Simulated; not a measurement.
**Question.** Te (trigonal Se type, P3_121) is relaxed with the unnamed program at the PBEsol level (PAW). What lattice parameters of the conventional cell result?

**Answer.** a = 4.317 Å, c = 5.957 Å.

**Question.** Give the free coordinates with the occupied sites.

**Answer.** In one choice of origin and axes:

| atom | site | symmetry | x | y | z |
|---|---|---|---|---|---|
| Te | 3a | .2. | 0.7162 | 0.7162 | 0.0000 |

**Question.** Is it a metal or does it have a gap at this level?

**Answer.** No gap at this level.

Measured, for comparison: gap (eV) 0.33 [compiled measured gap; temperature not stated; as given in Manish Kothakonda, Aaron D. Kaplan, Eric B. Isaacs et al., ACS Materials Au (2022), arXiv:2208.02841] against 0.00 (no spin–orbit coupling). The calculation is for a static lattice.

The PBEsol relaxation kept the symmetry of its start. A crystal of weakly bound chains computed without a dispersion correction: the cell and the soft elastic constants depend strongly on that. Spin–orbit coupling is left out wherever it is not named.

Potentials: the later of the program's two PAW sets.
